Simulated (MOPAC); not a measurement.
Input for MOPAC: PM7 on HF, a point of a bond scan (R = 1.248 Å).

```
PM7 1SCF PRECISE CHARGE=0 THREADS=1
FH

F     -0.00000000 1    -0.00000000 1    -0.09245145 1
H      0.00000000 1     0.00000000 1     1.15564313 1
```

The log:

```
*******************************************************************************
 **                                                                           **
 **                              MOPAC v23.2.5                                **
 **                                                                           **
 *******************************************************************************
 ** MOPAC's Digital Object Identifier: https://doi.org/10.5281/zenodo.6511958 **
 **                                                                           **
 ** Please cite the open-source release paper for use of this MOPAC version:  **
 ** J. E. Moussa and J. J. P. Stewart (2026)                                  **
 ** MOPAC: An open-source semiempirical molecular orbital program             **
 ** J. Open Source Softw., 11(119), 8025, https://doi.org/10.21105/joss.08025 **
 *******************************************************************************

                              PM7 CALCULATION RESULTS

 *******************************************************************************
 *  PM7        - The PM7 Hamiltonian to be used
 *
 *
 *
 *                 CHARGE ON SYSTEM = 0
 *
 *
 *
 *  PRECISE    - TIGHTER CRITERIA TO BE USED
 *  1SCF       - DO 1 SCF AND THEN STOP
 *  THREADS=1  - MULTI-THREADING NOT USED
 *  T=         - A TIME OF 172800.0 SECONDS REQUESTED
 *  DUMP=N     - RESTART FILE WRITTEN EVERY 7200.0 SECONDS REQUESTED
 *******************************************************************************
PM7 1SCF PRECISE CHARGE=0 THREADS=1
 FH

   ATOM   CHEMICAL          X               Y               Z
  NUMBER   SYMBOL      (ANGSTROMS)     (ANGSTROMS)     (ANGSTROMS)

     1       F         -0.00000000  *  -0.00000000  *  -0.09245145  *
     2       H          0.00000000  *   0.00000000  *   1.15564313  *



          CARTESIAN COORDINATES

    NO.       ATOM           X           Y           Z

     1         F         -0.0000     -0.0000     -0.0925
     2         H          0.0000      0.0000      1.1556

 General Reference for PM7:
 "Optimization of Parameters for Semiempirical Methods VI: More Modifications to the
 NDDO Approximations and Re-optimization of Parameters", J. J. P. Stewart, J. Mol. Mod., 1:32, 19 (2013)
 https://link.springer.com/article/10.1007/s00894-012-1667-x

           Empirical Formula: H F  =     2 atoms



      MOLECULAR POINT GROUP   :   C*v


      RHF CALCULATION, NO. OF DOUBLY OCCUPIED LEVELS = 4


 -------------------------------------------------------------------------------
 PM7 1SCF PRECISE CHARGE=0 THREADS=1
 FH



     1SCF WAS SPECIFIED, SO BFGS WAS NOT USED
     SCF FIELD WAS ACHIEVED


                              PM7 CALCULATION
                                                       MOPAC v23.2.5 Linux




          FINAL HEAT OF FORMATION =        -19.82528 KCAL/MOL =     -82.94896 KJ/MOL


          COSMO AREA              =         42.01 SQUARE ANGSTROMS
          COSMO VOLUME            =         24.82 CUBIC ANGSTROMS

          IONIZATION POTENTIAL    =         14.765785 EV
          HOMO LUMO ENERGIES (EV) =        -14.766  1.501
          NO. OF FILLED LEVELS    =          4
          MOLECULAR WEIGHT        =         20.0063         POINT GROUP:  C*v

          MOLECULAR DIMENSIONS (Angstroms)

            Atom       Atom       Distance
            H     2    F     1     1.24809
            H     2    F     1     0.00000
            F     1    H     2     0.00000


          SCF CALCULATIONS        =          1





   ATOM   CHEMICAL          X               Y               Z
  NUMBER   SYMBOL      (ANGSTROMS)     (ANGSTROMS)     (ANGSTROMS)

     1       F         -0.00000000  *  -0.00000000  *  -0.09245145  *
     2       H          0.00000000  *   0.00000000  *   1.15564313  *

                             CARTESIAN COORDINATES

   1    F       -0.000000000    -0.000000000    -0.092451450
   2    H        0.000000000     0.000000000     1.155643130


           Empirical Formula: H F  =     2 atoms



      MOLECULAR POINT GROUP   :   C*v


                  EIGENVALUES
 -38.43146 -14.89732 -14.89732 -14.76578   1.50056


              NET ATOMIC CHARGES AND DIPOLE CONTRIBUTIONS

  ATOM NO.   TYPE          CHARGE      No. of ELECS.   s-Pop       p-Pop
    1          F          -0.367891        7.3679     1.98778     5.38011
    2          H           0.367891        0.6321     0.63211
 DIPOLE           X         Y         Z       TOTAL
 POINT-CHG.     0.000     0.000     2.205     2.205
 HYBRID        -0.000    -0.000     0.103     0.103
 SUM           -0.000    -0.000     2.308     2.308


          ATOMIC ORBITAL ELECTRON POPULATIONS

     Atom    s        px        py        pz
    1  F   1.98778   2.00000   2.00000   1.38011
    2  H   0.63211

 **********************
 *                    *
 * JOB ENDED NORMALLY *
 *                    *
 **********************




 == MOPAC DONE ==
```

The run finished.

Cost: about 0.020 core-seconds (a rough figure).
